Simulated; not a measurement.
In plane-wave PAW PBE+D3(BJ), Fe in the bcc (W type) structure (Im-3m) relaxes to a = 2.805 Å.

Electronic character: metallic (no gap). The magnetic state found is ferromagnetic.

Measured, for comparison: a (Å) 2.853 [static lattice; 0 K; as given in Daniel Mejia-Rodriguez, S. B. Trickey, Physical review. B. (2018), arXiv:1807.09216] against 2.805. The calculation is for a static lattice.

The cell was relaxed with PBE+D3(BJ) under the symmetry of its start. Magnetic state: ferromagnetic, chosen from 3 collinear starts compared on coarse meshes (ties went to the first, and starts can fall back to one state), not a proven ground state. Textbook magnetic order: ferromagnetic. The pairwise dispersion correction was not fitted to metals.

Potentials: the later of the program's two PAW sets.
